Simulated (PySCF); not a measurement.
**2,2-difluoropropane (C3H6F2): geometry, NMR shifts, spin-spin couplings, electronic excitations and core binding energies**

Aim: predict the NMR shifts, spin-spin couplings, electronic excitations and core binding energies of 2,2-difluoropropane (C3H6F2) (`CC(C)(F)F`).

Programs: PySCF 2.14.0, with density-fitted response routines of our own. Each step states its level of theory. These are calculated values for one molecule in the gas phase, unless marked as measured. Atoms are numbered from 0 throughout.

## 1. Starting geometry

11 atoms, charge 0, multiplicity 1; geometry from: MMFF94s.

Bonds of the start (Å): C0–C1 1.51, C1–C2 1.51, C1–F3 1.36, C1–F4 1.36, C0–H5 1.09, C0–H6 1.09, C0–H7 1.09, C2–H8 1.09, C2–H9 1.09, C2–H10 1.09.

## 2. Relaxing the molecule at PBE0-D3(BJ)/def2-SVP

What the job is given:

```
{"job": {"xc": "PBE0", "basis": "def2-SVP", "d3": "d3bj", "grid": 1, "kind": "geom"}, "charge": 0, "multiplicity": 1}
C      1.039629     0.760007    -0.086596
C      0.129638    -0.323202     0.449219
C     -1.159821    -0.460357    -0.329889
F      0.789476    -1.508816     0.431130
F     -0.160539    -0.059196     1.748256
H      0.556249     1.740663    -0.040372
H      1.953129     0.812440     0.514586
H      1.334777     0.552712    -1.119744
H     -1.742965     0.464945    -0.294701
H     -1.775139    -1.256189     0.102182
H     -0.964436    -0.723007    -1.374072
```

**Question.** This job is followed by: GIAO PBE0/pcSseg-1 NMR shielding, non-relativistic, gas phase; B3LYP/pcJ-1 indirect spin-spin coupling, non-relativistic, gas phase; TDDFT CAM-B3LYP/def2-SVPD, vertical, gas phase, core orbitals frozen in the response; GIAO KT3/pcSseg-2 NMR shielding, non-relativistic, gas phase; delta-SCF UKS SCAN, pcX-2 on the ionised atom, pcseg-1 elsewhere, spin-free X2C. What will the session give for the following? point group; rotational constants (main isotopes); ¹³C shifts against TMS (PBE0/pcSseg-1, means over atoms taken as alike); ¹H shifts against TMS (PBE0/pcSseg-1, means over atoms taken as alike); ¹⁹F shifts against CFCl3 (PBE0/pcSseg-1, means over atoms taken as alike); largest coupling of the table (B3LYP/pcJ-1); lowest singlet (CAM-B3LYP/def2-SVPD); brightest single state of those computed; lowest triplet; vertical ionisation energy (ΔSCF); C1s binding energies, SCAN/pcX-2; F1s binding energies, SCAN/pcX-2; range of the shift of F3.

**Answer**, as computed:

```
                                                                 quantity                         value
                                                              point group                            Cs
                                     rotational constants (main isotopes)          5.19, 4.87, 4.84 GHz
  ¹³C shifts against TMS (PBE0/pcSseg-1, means over atoms taken as alike)               123.2, 26.2 ppm
   ¹H shifts against TMS (PBE0/pcSseg-1, means over atoms taken as alike)                      1.46 ppm
¹⁹F shifts against CFCl3 (PBE0/pcSseg-1, means over atoms taken as alike)                    -108.2 ppm
                                 measured, and computed on the same scale        F3 δ -84.5, -108.2 ppm
                              largest coupling of the table (B3LYP/pcJ-1)      ¹J(C,F) C1–F3, -292.1 Hz
                                     lowest singlet (CAM-B3LYP/def2-SVPD)   9.31 eV (133 nm), f = 0.037
                                 brightest single state of those computed  state 8, 10.84 eV, f = 0.160
                                                           lowest triplet                       9.16 eV
                                        vertical ionisation energy (ΔSCF)                      12.14 eV
                                         C1s binding energies, SCAN/pcX-2       C1 295.49, C0 291.30 eV
                                         F1s binding energies, SCAN/pcX-2                  F3 692.79 eV
                                                 range of the shift of F3          -121.3 to -108.2 ppm
```

What this shows: The optimisation took 3 steps and gained 0.018 eV; among the close pairs (by a distance rule), C1–F3 changed most, from 1.357 to 1.365 Å. No frequency check was run at this level, so the end point may be a saddle. At PBE0/pcSseg-1: Shielding is most anisotropic at F3, F4 (span 151 ppm, paramagnetic term -190 ppm). The one measured ¹⁹F shift is missed by -23.7 ppm (computed less measured, unscaled). Vibration, temperature and solvent are missing from the calculation, and it holds one conformer, so part of the miss against the measured shifts is not the functional's. Of the pairs tabulated at B3LYP/pcJ-1, C1–F3 (mean over like pairs) couples most strongly (-292.1 Hz; Fermi contact -296.2 Hz). Density functionals describe couplings to fluorine poorly, F–F couplings above all, so those rows are rough. The lowest singlet, at 9.31 eV, is HOMO→LUMO 0.95 and is weak; of the 10 states computed, the strongest absorption comes from state 8 at 10.84 eV. The lowest triplet lies 0.15 eV below the lowest singlet (triplets in Tamm-Dancoff, singlets in full TDDFT). The orbital energy would give 11.11 eV for ionisation, ΔSCF gives 12.14 eV. The dipole moment, 2.45 D, compares with 2.40 D measured (one conformer here). In ppm, F3 (with its like atoms) moves most: its shift spreads over 13.1 ppm, from -121.3 (KT3/pcSseg-2) to -108.2 (PBE0/pcSseg-1).

**Sources of the measured values.**

G. Saielli, R. Bini, A. Bagno, Computational 19F NMR. 2. Organic compounds, RSC Adv. 2014, ESI (exp. from Berger-Braun-Kalinowski 1994 and Everett 1995) reports: ¹⁹F shift of F3, F4 against CFCl3 (phase not stated) -84.5 ppm.

NIST CCCBDB Release 22 (SRD 101), experimental dipoles reports, for the gas: dipole moment 2.4 D.

Timing: 6 timed runs behind this (inputs of 11 atoms) took 6.3 to 31 s of wall time each (median 18 s), on one thread (processor not recorded). Among them: PBE0/pcSseg-1 NMR shielding, 6.3 s; PBE0-D3(BJ)/def2-SVP geometry optimisation, 10 s; B3LYP/pcJ-1 indirect spin-spin coupling, 18 s; KT3/pcSseg-2 NMR shielding, 31 s; TDDFT CAM-B3LYP/def2-SVPD, 31 s. This isn't a like-for-like benchmark.
